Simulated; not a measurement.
With PBE in a plane-wave PAW code, LiTaO₃ in the trigonal phase (R3c; Li on 6a, Ta on 6a, O on 18b) relaxes to a = 5.191 Å, c = 13.914 Å. Ta has 6 nearest neighbours from 1.92 Å (octahedral). Against the elements it lies at -260 kJ/mol-atom, with no fitted shifts.

It is gapped at this level: 3.79 eV (smallest direct gap 3.82 eV). Gap from PBE with spin–orbit coupling: 3.67 eV. The hole mass is 1.5, 2.7, 10.0 mₑ (principal values).

An equation-of-state fit gives a bulk modulus of 113 GPa.

Measured, for comparison: gap (eV) 3.93 [experimental column, as cited; temperature not stated; as given in arXiv:1204.4024] against 3.79 (3.67 with spin–orbit coupling); ΔH_f (eV/atom) -2.94 [room temperature; 298 K; as given in Amanda Wang, Ryan Kingsbury, Matthew McDermott et al., Scientific Reports (2021), doi:10.1038/s41598-021-94550-5] against -2.70. The calculation is for a static lattice.

Symmetry was held in the PBE relaxation. The run is not spin-polarised. The references are the lowest solids computed at this level, not always the standard phases (solids in place of the gases). Scalar-relativistic: spin–orbit coupling is off unless named, which matters more the heavier the elements.

Potentials: the earlier of the program's two PAW sets.
